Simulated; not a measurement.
# BeMgH (doublet): wave-function methods side by side at distance Mg2–H3 = 1.724 Å, cc-pVDZ, part 2 of 2

Gaussian basis; cc-pVDZ, core rule «outside noble gas», up to 6 orbitals frozen. Earlier steps stand in the parts before.

### 8 CCSDT(Q) on UHF

The input, in.yaml:

```yaml
crystal:
  periodic: [false, false, false]
  atoms:
    - {symbol: Be, position_ang: [0.000000, 0.000000, 2.297743]}
    - {symbol: Mg, position_ang: [0.000000, 0.000000, -0.286971]}
    - {symbol: H, position_ang: [0.000000, 0.000000, -2.010772]}
basis:
  gaussian: {orbitals: cc-pVDZ}
magnetization: {spin_polarized: true, initial_magnetization: 1}
correlation: {method: ccsdt_q, electrons: outside_noble_gas}
```

Run with:

```
$ dft run in.yaml --threads 1 --pin off --events-out ev --progress --plain --max-ram 2393MiB
```

What it wrote, shortened:

```text
Functional definition: HF
  name "HF"
  cite "Fock, Z. Phys. 61, 126 (1930) doi:10.1007/BF01340294"
  parent pbe
[...]
656 factors; integrals over basis functions are off by at most 2.5e-7 eV
[...]
mean field -5843.46129386 eV, -214.7432417091 hartree, gradient 3.0e-6 eV, S^2 0.767555; 9 other end points of the search recorded, 0 dependent functions left out
determinant -5843.46129386 eV, -214.7432417091 hartree, with singles and doubles -5845.57011317 eV, -214.8207393894 hartree
determinant -5842.43443217 eV, -214.7055052381 hartree, with singles and doubles -5844.51525124 eV, -214.7819739283 hartree
6 core orbitals not correlated: weight in the atoms' cores, before any rotation towards them, 1.000 or more for the frozen orbitals, at most 0.000 for the correlated occupied ones
reference -5843.46129386 eV, -214.7432417091 hartree; 3, 2 occupied and 28, 29 virtual orbitals, 656 factors
second order -1.43271030 eV of doubles, -0.00000000 eV of singles
cycle   1  -1.82545932 eV  change   -3.9e-1 eV  update   7.2e-2
[...]
cycle  17  -2.13730528 eV  change    1.8e-7 eV  update   5.1e-7
perturbative correction -0.00121962 eV, -0.0000448203 hartree
Total energy: -5845.59981876 eV, -214.8218310496 hartree
```

Run time: 3.1 s. Hardware: 1 thread of AMD EPYC 7B13, shared host.

From the report: ⟨S²⟩ of the determinant 0.768 (pure doublet: 0.75); correlation -2.1385 eV; T1 0.028; largest double amplitude 0.06.

### 9 CASSCF and MRCISD+Q, 3 electrons in 3 orbitals

in.yaml: that of step 8 with these lines changed.

```diff
@@ -8,3 +8,3 @@
   gaussian: {orbitals: cc-pVDZ}
-magnetization: {spin_polarized: true, initial_magnetization: 1}
-correlation: {method: ccsdt_q, electrons: outside_noble_gas}
+magnetization: {spin_polarized: false, initial_magnetization: 1}
+correlation: {method: fic_mrcisd_q, electrons: outside_noble_gas, active_space: {window: {electrons: 3, orbitals: 3}}}
```

Same command.

What it wrote, shortened:

```text
Functional definition: HF
  name "HF"
  cite "Fock, Z. Phys. 61, 126 (1930) doi:10.1007/BF01340294"
  parent pbe
[...]
336 factors; integrals over basis functions are off by at most 9.9e-4 eV
[...]
mean field -5843.41065454 eV, -214.7413807484 hartree, gradient 2.4e-6 eV, S^2 0.750000; 9 other end points of the search recorded, 0 dependent functions left out
reference -5843.41065454 eV, -214.7413807484 hartree; 9, 8 occupied and 28, 29 virtual orbitals, 336 factors
state -5843.82654438 eV, -214.7566644179 hartree
contracted CI cycle   1: correlation 0.00000000 eV, 0.0000000000 hartree, residual 7.19e0 eV
contracted CI cycle   2: correlation -1.54727149 eV, -0.0568611785 hartree, residual 1.57e0 eV
contracted CI cycle   3: correlation -1.63967040 eV, -0.0602567757 hartree, residual 5.84e-1 eV
contracted CI cycle   4: correlation -1.65229264 eV, -0.0607206345 hartree, residual 2.89e-1 eV
[...]
contracted CI cycle   4: correlation -1.72440363 eV, -0.0633706644 hartree, residual 2.72e-1 eV
contracted CI cycle   5: correlation -1.72663944 eV, -0.0634528291 hartree, residual 1.02e-1 eV
contracted CI cycle   6: correlation -1.72701614 eV, -0.0634666726 hartree, residual 4.74e-2 eV
contracted CI cycle   7: correlation -1.72708821 eV, -0.0634693212 hartree, residual 1.86e-2 eV
contracted CI cycle   8: correlation -1.72710145 eV, -0.0634698077 hartree, residual 1.01e-2 eV
contracted CI cycle   9: correlation -1.72710494 eV, -0.0634699360 hartree, residual 4.43e-3 eV
contracted CI cycle  10: correlation -1.72710567 eV, -0.0634699627 hartree, residual 1.95e-3 eV
contracted CI cycle  11: correlation -1.72710581 eV, -0.0634699680 hartree, residual 9.39e-4 eV
state -5843.71256750 eV, -214.7524758451 hartree; corrected -5845.56912203 eV, -214.8207029654 hartree
state -5843.82654438 eV, -214.7566644179 hartree; corrected -5845.62307209 eV, -214.8226855936 hartree
Total energy: -5845.62307209 eV, -214.8226855936 hartree
```

It took 1.3 s on 1 thread of AMD EPYC 7B13, shared host.

From the report: 9 determinants; active occupations 1.97, 1.00, 0.03.

### 10 CASSCF and NEVPT2, 3 electrons in 3 orbitals

in.yaml: that of step 9 with these lines changed.

```diff
@@ -9,2 +9,2 @@
 magnetization: {spin_polarized: false, initial_magnetization: 1}
-correlation: {method: fic_mrcisd_q, electrons: outside_noble_gas, active_space: {window: {electrons: 3, orbitals: 3}}}
+correlation: {method: sc_nevpt2, electrons: outside_noble_gas, active_space: {window: {electrons: 3, orbitals: 3}}}
```

Launched as before.

What it wrote, shortened:

```text
Functional definition: HF
  name "HF"
  cite "Fock, Z. Phys. 61, 126 (1930) doi:10.1007/BF01340294"
  parent pbe
[...]
336 factors; integrals over basis functions are off by at most 9.9e-4 eV
[...]
mean field -5843.41065454 eV, -214.7413807484 hartree, gradient 2.4e-6 eV, S^2 0.750000; 9 other end points of the search recorded, 0 dependent functions left out
reference -5843.41065454 eV, -214.7413807484 hartree; 9, 8 occupied and 28, 29 virtual orbitals, 336 factors
state -5843.82654438 eV, -214.7566644179 hartree
state -5843.82654438 eV, -214.7566644179 hartree; corrected -5844.91042384 eV, -214.7964962534 hartree
state -5843.71256750 eV, -214.7524758451 hartree
state -5843.71256750 eV, -214.7524758451 hartree; corrected -5844.86638786 eV, -214.7948779610 hartree
state -5843.82654438 eV, -214.7566644179 hartree; corrected -5844.91042384 eV, -214.7964962534 hartree
Total energy: -5844.91042384 eV, -214.7964962534 hartree
```

It took 0.9 s on 1 thread of AMD EPYC 7B13, shared host.

From the report: 9 determinants; active occupations 1.97, 1.00, 0.03.

### 11 Full CI

in.yaml: that of step 10 with these lines changed.

```diff
@@ -9,2 +9,2 @@
 magnetization: {spin_polarized: false, initial_magnetization: 1}
-correlation: {method: sc_nevpt2, electrons: outside_noble_gas, active_space: {window: {electrons: 3, orbitals: 3}}}
+correlation: {method: fci, electrons: outside_noble_gas}
```

The command is unchanged.

What it wrote, shortened:

```text
Functional definition: HF
  name "HF"
  cite "Fock, Z. Phys. 61, 126 (1930) doi:10.1007/BF01340294"
  parent pbe
[...]
656 factors; integrals over basis functions are off by at most 2.5e-7 eV
[...]
mean field -5843.41072843 eV, -214.7413834639 hartree, gradient 4.4e-6 eV, S^2 0.750000; 9 other end points of the search recorded, 0 dependent functions left out
[...]
determinant -5843.41072843 eV, -214.7413834639 hartree, with singles and doubles -5845.56056208 eV, -214.8203883931 hartree
determinant -5842.24778766 eV, -214.6986461786 hartree, with singles and doubles -5844.57668369 eV, -214.7842315294 hartree
6 core orbitals not correlated: weight in the atoms' cores, before any rotation towards them, 1.000 or more for the frozen orbitals, at most 0.000 for the correlated occupied ones
reference -5843.41072843 eV, -214.7413834639 hartree; 3, 2 occupied and 28, 29 virtual orbitals, 656 factors
state -5845.60036444 eV, -214.8218511030 hartree
Total energy: -5845.60036444 eV, -214.8218511030 hartree
```

Run time: 4.7 s. Hardware: 1 thread of AMD EPYC 7B13, shared host.

From the report: 528,487 determinants, symmetry A1.

### 12 How many determinants matter

Natural occupations of the FCI state about the gap (report; correlated orbitals 1 to 10): 1.948, 1.875, 0.976, 0.044, 0.044, 0.038, 0.013, 0.011, 0.011, 0.009. The count of effectively unpaired electrons, Σ n²(2 − n)², is 1.09; a single determinant of this spin has 1.

### 13 Misses and costs

The yardstick is full CI for this spin, exact in this basis with these frozen cores. Rows without a time come out of other runs: HF, MP2 and CCSD of CCSD(T), CCSDT of CCSDT(Q), CASSCF and MRCISD of the multireference runs. The times of RCCSD(T), UCCSD(T) include forces.

| method | energy from the lowest ROHF (meV) | from FCI (meV) | time |
| --- | --- | --- | --- |
| ROHF | 0.0 | +2189.7 |  |
| UHF | -50.6 | +2139.1 |  |
| RMP2 | -1468.7 | +721.0 |  |
| UMP2 | -1483.2 | +706.5 |  |
| CISD | -2038.9 | +150.8 | 0.66 s |
| RCCSD | -2125.5 | +64.2 |  |
| UCCSD | -2130.7 | +59.0 |  |
| RCCSD(T) | -2168.0 | +21.7 | 1.7 s |
| UCCSD(T) | -2169.5 | +20.2 | 1.4 s |
| BCCD(T) | -2169.7 | +20.0 | 1.2 s |
| RCCSDT | -2187.6 | +2.1 |  |
| UCCSDT | -2187.9 | +1.8 |  |
| RCCSDT(Q) | -2189.0 | +0.7 | 3.6 s |
| UCCSDT(Q) | -2189.2 | +0.5 | 3.1 s |
| CASSCF pair | -415.9 | +1773.8 |  |
| NEVPT2 pair | -1499.8 | +689.9 | 0.9 s |
| MRCISD pair | -2071.5 | +118.2 |  |
| MRCISD+Q pair | -2212.4 | -22.7 | 1.3 s |
| FCI | -2189.7 | 0 | 4.7 s |

Among the levels timed on like hardware and quicker than the yardstick, those that no quicker one beats, quickest first: CISD (0.66 s, +150.8 meV); BCCD(T) (1.2 s, +20.0 meV); UCCSDT(Q) (3.1 s, +0.5 meV).

### 14 Results

The summary covers parts 1 to 2.

```
                         quantity                                                                             value
          FCI from the ROHF energy                                                                        -2.1897 eV
                    RMP2 from FCI                                                                        +721.0 meV
                    UMP2 from FCI                                                                        +706.5 meV
                   RCCSD from FCI                                                                         +64.2 meV
                RCCSD(T) from FCI                                                                         +21.7 meV
                UCCSD(T) from FCI                                                                         +20.2 meV
               RCCSDT(Q) from FCI                                                                          +0.7 meV
               UCCSDT(Q) from FCI                                                                          +0.5 meV
             NEVPT2 pair from FCI                                                                        +689.9 meV
           MRCISD+Q pair from FCI                                                                         -22.7 meV
levels within 1 kcal/mol (43 meV)  RCCSD(T), UCCSD(T), BCCD(T), RCCSDT, UCCSDT, RCCSDT(Q), UCCSDT(Q), MRCISD+Q pair
                    T1 diagnostic                                                                             0.040
   effectively unpaired electrons                                                                              1.09
```

RCCSD(T) misses by +21.7 meV, 1.0 % of the correlation energy. MRCISD+Q pair falls below full CI: the +Q correction isn't variational, and the cores differ from full CI's. The occupations are near whole numbers, but T1 = 0.040 shows that the orbitals relax strongly. Of the multireference levels listed MRCISD+Q pair comes nearest in total energy (-22.7 meV), which doesn't show that its space is the better one. These misses are within one basis, not against nature; the frozen cores of restricted and unrestricted runs differ, which can shift their rows.

Levels on UHF freeze UHF's core orbitals, full CI those of ROHF, so the U rows can settle a little off it for that reason alone.


UCCSDT(Q) reaches 0.5 meV from the reference in 3.1 s, where FCI took 4.7 s; the quickest level in the cost chart, CISD, takes 0.66 s and misses by 150.8 meV.
